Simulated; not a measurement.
System: TlInTe2 (I4/mcm, No. 140). Method: r²SCAN+rVV10 (PAW).

Numerical settings: plane-wave cutoff 560 eV, 6×6×6 k mesh, Fermi–Dirac smearing 0.01 eV, scalar-relativistic PAW data made under PBE.

Cell (relaxed at this level):

InTlTe2 is taken in the tetragonal space group I4/mcm (No. 140), Pearson symbol tI16. Cell: a = 8.523 Å, b = 8.523 Å, c = 7.221 Å, α = 90.00°, β = 90.00°, γ = 90.00°. Tl on 4a has 2 Tl at 3.611 Å and 8 Te at 3.612 Å. In on 4b has 4 Te at 2.826 Å (tetrahedral). Te on 8h is surrounded by 2 In at 2.826 Å and 4 Tl at 3.612 Å. (Neighbours: up to the widest gap in distance over summed covalent radii, below 1.35, at either atom; cation-cation and far metal-metal contacts left out.)
(The calculation used a cell of 8 atoms; values per cell refer to that cell.)

Question: Estimate the band gap and direct gap at Γ that the calculation returns.

Answer: 
band gap: 0.82 eV (on the SCF k mesh)
direct gap at Γ: 2.86 eV

Measured, for comparison: band gap 0.75 ± 0.05 eV (temperature not stated, midpoint of the printed range, thermal gap, spread of authors; as tabulated in arXiv:0804.1639).

Spin–orbit coupling is not included; with these elements it can move the gap by several tenths of an eV or more.

The program is an electronic-structure code.
